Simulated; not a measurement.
In DFT-r²SCAN+D4 with PAW potentials, Bi$_{2}$Te$_{3}$ in the trigonal phase (R-3m; Bi on 6c, Te on 6c, Te on 3a) relaxes to a = 4.402 Å, c = 31.602 Å. Bi has 6 nearest neighbours from 3.06 Å (octahedral); Te on 6c has 3 nearest neighbours from 3.06 Å (trigonal pyramidal); Te on 3a has 6 nearest neighbours from 3.26 Å (octahedral). Against the elements it lies at -0.27 eV/atom, with no fitted shifts.

The Kohn–Sham gap is 0.74 eV (direct). The valence maximum lies at Γ and the conduction minimum at Γ. HSE06 on the same cell gives 0.89 eV. Gap from r²SCAN+D4 with spin–orbit coupling: about 0.12 eV on the mesh and path. The electron mass is 0.092, 0.092, 0.50 mₑ (principal values). The hole mass is 0.15, 0.15, 0.49 mₑ (principal values).

The bulk modulus is 23.4 GPa. The relaxed-ion elastic constants in GPa are C11 = 68.0, C12 = 18.1, C13 = 16.7, C14 = -9.1, C33 = 28.8, C44 = 17.5. The elastic constants imply a Debye temperature near 153 K. Bader charges are Bi +0.78, Te -0.68 to -0.44 e.

Measured, for comparison: a (Å) 4.386 [temperature not stated; as given in Xin Luo, Michael B. Sullivan, Su Ying Quek, Physical Review B (2012), arXiv:1308.1523] against 4.402; c (Å) 30.497 [temperature not stated; as given in Xin Luo, Michael B. Sullivan, Su Ying Quek, Physical Review B (2012), arXiv:1308.1523] against 31.602; B₀ (GPa) 37.0 [temperature not stated; sources disagree; as given in Cormac Toher, Corey Oses, Jose J. Plata et al., Physical Review Materials (2017), arXiv:1611.05714] against 23.4. The calculation is for a static lattice.

The cell was relaxed with r²SCAN+D4 under the symmetry of its start. The references are the lowest solids computed at this level, not always the standard phases. Spin–orbit coupling is left out wherever it is not named.

Potentials: the earlier of the program's two PAW sets. The files were generated under PBE; for other functionals the program regenerates the frozen cores, and for LDA and PBEsol the local potential too.
